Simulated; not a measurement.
# EuCl3: charged states by level of theory

Aim: the energy of adding an electron for EuCl3, by energy differences, and how well orbital energies stand in for it.

The runs use an electronic-structure code, Gaussian basis; as each input shows.

Plan: charge -1 octet, at the geometry of the septet (PBE0-D4/def2-TZVP, PBE-D4/def2-TZVP, r2SCAN0-D4/def2-TZVP); the starting septet's energies come from earlier runs.

## (1) The structure

The geometry is that of the septet, from an earlier relaxation (PBE-D4/def2-SVP).

4 atoms, charge 0, spin multiplicity 7.

Atoms are counted from 1 here; the program's logs count them from 0.

Bond lengths: Eu1–Cl2 2.575 Å, Eu1–Cl3 2.575 Å, Eu1–Cl4 2.575 Å. Angles: Cl2–Eu1–Cl3 120.1°, Cl2–Eu1–Cl4 119.9°, Cl3–Eu1–Cl4 119.9°.

Geometry (Å):

```xyz
4
charge 0, multiplicity 7
Eu    0.0009    0.0011    0.0000
Cl    2.5758   -0.0261    0.0287
Cl   -1.2687    2.2415   -0.0070
Cl   -1.3079   -2.2165   -0.0217
```

Eu takes a core potential in the def2 sets. No spin-orbit coupling is included.

## (2) Charge -1 octet at the fixed geometry, first pass, PBE0-D4/def2-SVP

Input file in.yaml:

```yaml
crystal:
  periodic: [false, false, false]
  atoms:
    - {symbol: Eu, position_ang: [0.000883, 0.001068, 0.000008]}
    - {symbol: Cl, position_ang: [2.575781, -0.026085, 0.028697]}
    - {symbol: Cl, position_ang: [-1.268725, 2.241505, -0.006971]}
    - {symbol: Cl, position_ang: [-1.307948, -2.216499, -0.021735]}
basis:
  gaussian: {orbitals: def2-SVP}
total_charge: -1
magnetization: {spin_polarized: true, initial_magnetization: 7}
hamiltonian: {xc: pbe0, dispersion: d4}
output: {orbitals: {seedname: orbitals}}
```

Command:

```
> dft run in.yaml --threads 4 --pin off --events-out ev --progress --plain --max-ram 8704MiB
```

What it wrote:

```text
Functional definition: PBE0
  name "PBE0"
  cite "Adamo & Barone, J. Chem. Phys. 110, 6158 (1999) doi:10.1063/1.478522"
  cite "Perdew, Burke & Ernzerhof, Phys. Rev. Lett. 77, 3865 (1996) doi:10.1103/PhysRevLett.77.3865"
  parent pbe
  parameter a = 0.25
  parameter kappa = 0.804
  parameter beta = 0.06672455060314922
  exchange = (1 - a)*pbe_x(kappa = kappa, mu = beta*pi^2/3) + a*exact_x
  correlation = pbe_c(beta = beta)
basis functions trapped inside cores are left out: 1
1142 factors; integrals over basis functions are off by at most 5.3e-4 eV
mean field evaluation 1: about -56690.4781 eV, gradient 2.4e2 eV
mean field evaluation 2: about -52847.0895 eV, gradient 1.4e3 eV
mean field evaluation 4: about -55203.5925 eV, gradient 9.4e2 eV
mean field evaluation 8: about -56879.1135 eV, gradient 3.2e1 eV
mean field evaluation 16: about -56882.5518 eV, gradient 2.2e-3 eV
mean field -56882.55175405 eV, -2090.3952205830 hartree, gradient 2.8e-5 eV, S^2 15.758651; 0 other end points of the search recorded, 0 dependent functions left out
reference -56882.55180424 eV, -2090.3952224274 hartree; 47, 40 occupied and 84, 91 virtual orbitals, 1142 factors
Total energy: -56882.64442471 eV, -2090.3986261671 hartree
```

Run time: 8.5 s. Hardware: 4 threads of AMD EPYC 7R43, shared host.

Report: HOMO -0.84 eV, LUMO 2.77 eV (over both spins); ⟨S²⟩ 15.759 (pure: 15.75).

## (3) Charge -1 octet at the fixed geometry, PBE0-D4/def2-TZVP

start.molden holds the orbitals of an earlier run on this state, given as this run's starting guess.

Edit in.yaml of step 2 so:

```diff
@@ -8,3 +8,3 @@
 basis:
-  gaussian: {orbitals: def2-SVP}
+  gaussian: {orbitals: def2-TZVP, initial_orbitals: start.molden}
 total_charge: -1
@@ -12,2 +12,3 @@
 hamiltonian: {xc: pbe0, dispersion: d4}
+scf: {omitted_lower_state_checks: [starts]}
 output: {orbitals: {seedname: orbitals}}
```

Launched as before.

What it wrote, cut to the lines that bear on the results:

```text
Functional definition: PBE0
  name "PBE0"
  cite "Adamo & Barone, J. Chem. Phys. 110, 6158 (1999) doi:10.1063/1.478522"
  cite "Perdew, Burke & Ernzerhof, Phys. Rev. Lett. 77, 3865 (1996) doi:10.1103/PhysRevLett.77.3865"
  parent pbe
[...]
basis functions trapped inside cores are left out: 1
1776 factors; their error is unknown
[...]
mean field -56896.34101376 eV, -2090.9019665305 hartree, gradient 2.4e-5 eV, S^2 15.759005; 0 other end points of the search recorded, 0 dependent functions left out
reference -56896.34106369 eV, -2090.9019683655 hartree; 47, 40 occupied and 156, 163 virtual orbitals, 1776 factors
Total energy: -56896.43368416 eV, -2090.9053721051 hartree
Checks for a lower state left out: starts
```

It took 13 s on 4 threads of AMD EPYC 7R43, shared host; peak memory 1 GiB.

HOMO -1.23 eV, LUMO 2.51 eV (over both spins); ⟨S²⟩ 15.759 (pure: 15.75).

## (4) Charge -1 octet at the fixed geometry, PBE-D4/def2-TZVP

Edit in.yaml of step 3 so:

```diff
@@ -11,3 +11,3 @@
 magnetization: {spin_polarized: true, initial_magnetization: 7}
-hamiltonian: {xc: pbe0, dispersion: d4}
+hamiltonian: {xc: pbe, dispersion: d4}
 scf: {omitted_lower_state_checks: [starts]}
```

Same command.

What it wrote:

```text
Functional definition: PBE
  name "PBE"
  cite "Perdew, Burke & Ernzerhof, Phys. Rev. Lett. 77, 3865 (1996) doi:10.1103/PhysRevLett.77.3865"
  parent pbe
  parameter kappa = 0.804
  parameter beta = 0.06672455060314922
  exchange = pbe_x(kappa = kappa, mu = beta*pi^2/3)
  correlation = pbe_c(beta = beta)
these checks for a lower state are left out or cut short: starts
basis functions trapped inside cores are left out: 1
1559 factors; their error is unknown
mean field evaluation 1: about -56895.3091 eV, gradient 1.1e1 eV
mean field evaluation 2: about -56895.4873 eV, gradient 5.9e-1 eV
mean field evaluation 4: about -56895.4959 eV, gradient 1.1e-3 eV
mean field evaluation 8: about -56895.4821 eV, gradient 8.9e-5 eV
mean field -56895.48206940 eV, -2090.8704009077 hartree, gradient 6.3e-5 eV, S^2 15.758976; 0 other end points of the search recorded, 0 dependent functions left out
reference -56895.48213704 eV, -2090.8704033935 hartree; 47, 40 occupied and 156, 163 virtual orbitals, 1559 factors
Total energy: -56895.58598570 eV, -2090.8742197611 hartree
Checks for a lower state left out: starts
```

Run time: 6 s. Hardware: 4 threads of AMD EPYC 7R43, shared host.

HOMO 0.95 eV, LUMO 1.81 eV (over both spins); ⟨S²⟩ 15.759 (pure: 15.75). Doubts: highest occupied level lies above zero.

## (5) Charge -1 octet at the fixed geometry, r2SCAN0-D4/def2-TZVP

Edit in.yaml of step 4 so:

```diff
@@ -11,3 +11,3 @@
 magnetization: {spin_polarized: true, initial_magnetization: 7}
-hamiltonian: {xc: pbe, dispersion: d4}
+hamiltonian: {xc: {name: r2SCAN0}, dispersion: d4}
 scf: {omitted_lower_state_checks: [starts]}
```

Launched as before.

What it wrote, cut to the lines that bear on the results:

```text
Functional definition: r2SCAN0
  name "r2SCAN0"
  cite "Bursch, Neugebauer, Ehlert & Grimme, J. Chem. Phys. 156, 134105 (2022) doi:10.1063/5.0086040"
  cite "Furness, Kaplan, Ning, Perdew & Sun, J. Phys. Chem. Lett. 11, 8208 (2020) doi:10.1021/acs.jpclett.0c02405"
  cite "Furness, Kaplan, Ning, Perdew & Sun, J. Phys. Chem. Lett. 11, 9248 (2020) doi:10.1021/acs.jpclett.0c03077"
  parent r2scan
[...]
basis functions trapped inside cores are left out: 1
1776 factors; their error is unknown
[...]
mean field -56904.71092931 eV, -2091.2095552539 hartree, gradient 2.6e-5 eV, S^2 15.762854; 0 other end points of the search recorded, 0 dependent functions left out
reference -56904.71095906 eV, -2091.2095563472 hartree; 47, 40 occupied and 156, 163 virtual orbitals, 1776 factors
Total energy: -56904.74427462 eV, -2091.2107806714 hartree
Checks for a lower state left out: starts
```

Wall time 20 s (4 threads of AMD EPYC 7R43, shared host); peak memory 1.1 GiB.

Report: HOMO -1.25 eV, LUMO 2.74 eV (over both spins); ⟨S²⟩ 15.763 (pure: 15.75).

## (6) Vertical electron affinity

Starting state less charged state (positive: the electron is bound), septet to octet; the starting state's energies are those of its earlier runs.

| level | vertical electron affinity (eV) | time |
| --- | --- | --- |
| PBE-D4/def2-TZVP† | +3.65 | 20 s |
| PBE0-D4/def2-TZVP | +4.15 | 82 s |
| r2SCAN0-D4/def2-TZVP | +3.95 | 2.5 min |

Times add the two runs; a level without a time comes out of a correlated run. † marks a level with a doubtful state (flagged, unstable, out of aufbau order, or strongly spin-contaminated); such levels are left out of the summary.

Beside −ε(LUMO) of the starting state (over both spins):

```
               level  −ε(LUMO) (eV)  by difference (eV)  mismatch (eV)
   PBE0-D4/def2-TZVP           6.77                4.15          +2.62
r2SCAN0-D4/def2-TZVP           6.48                3.95          +2.54
```

## (7) Results

```
                                            quantity                                   value
vertical electron affinity, functionals in def2-TZVP  3.95 (r2SCAN0-D4) to 4.15 eV (PBE0-D4)
```

**Reading.** The vertical electron affinity spans 3.95 to 4.15 eV over the functionals. −ε(LUMO) misses the level's own difference by +2.54 eV at best (r2SCAN0-D4) and +2.62 eV at worst (PBE0-D4). The charged states' spins were chosen beforehand and needn't be their lowest.
